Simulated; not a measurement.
An input:

Input:
```yaml
crystal:
  lattice:
    - [-2.9369429565, 2.9369429565, 5.6128163382]
    - [2.9369429565, -2.9369429565, 5.6128163382]
    - [2.9369429565, 2.9369429565, -5.6128163382]
  atoms:
    - { symbol: Cd, position: [0.25, 0.75, 0.5] }
    - { symbol: Cd, position: [0.5, 0.5, 0.0] }
    - { symbol: Ge, position: [0.0, 0.0, 0.0] }
    - { symbol: Ge, position: [0.75, 0.25, 0.5] }
    - { symbol: As, position: [0.875, 0.3510265482, 0.9760265482] }
    - { symbol: As, position: [0.6489734518, 0.625, 0.5239734518] }
    - { symbol: As, position: [0.375, 0.8989734518, 0.0239734518] }
    - { symbol: As, position: [0.1010265482, 0.125, 0.4760265482] }
kpoints:
  mp_grid: { grid: [10, 10, 10] }
  band_path:
    path:
      - [[0.0, 0.0, 0.0], [0.0, 0.0, 0.5], [0.25, 0.25, 0.25], [0.0, 0.5, 0.0], [0.0, 0.0, 0.0], [0.5, 0.5, -0.5], [0.3184493563, 0.6815506437, -0.3184493563]]  # Γ-X-P-N-Γ-M-S
      - [[-0.3184493563, 0.3184493563, 0.3184493563], [0.0, 0.0, 0.0]]  # S_0-Γ
      - [[0.0, 0.0, 0.5], [-0.1368987126, 0.1368987126, 0.5]]  # X-R
      - [[0.5, 0.5, -0.1368987126], [0.5, 0.5, -0.5]]  # G-M
    npoints: 12
basis: { xc_grid: 2 }
hamiltonian:
  xc: lda
  pseudopotentials: { kind: paw }
scf:
  n_extra_bands: 16
  convergence: { dr2_threshold: 0.0000000001 }
  occupations: { method: gaussian, width: 0.05 }
checkpoint: { write: metal.run }
output:
  forces: true
  stress: true
  eigenvalues: true
  cutoff_correction: 700 eV
  dos:
    e_range: [-15.0, 12.0]
    de: 0.05
    nscf_kmesh: { grid: [15, 15, 15] }
    projected: { site_lists: { cell: [As, Cd, Ge] } }
```

Question: How many symmetry operations and irreducible k-points will the run report?

Answer: 8 operations, 102 of 1000 k-points.

Question: With a cutoff of 420 eV, how many plane waves at Γ?

Answer: 3779.

It took very roughly 11 core-minutes on shared server cores.

Space group I-42d (chalcopyrite). The LDA relaxation kept the symmetry of its start; of distortions, only those at the zone centre were tested. The measured gap is 0.57 eV (direct; temperature not stated; as given in Sergey N. Rashkeev, Sukit Limpijumnong, Walter R. L. Lambrecht, Physical review. B, Condensed matter (1999), arXiv:cond-mat/9809378), which this level misses.

Potentials: the later of the program's two PAW sets.

The program is a plane-wave DFT code.
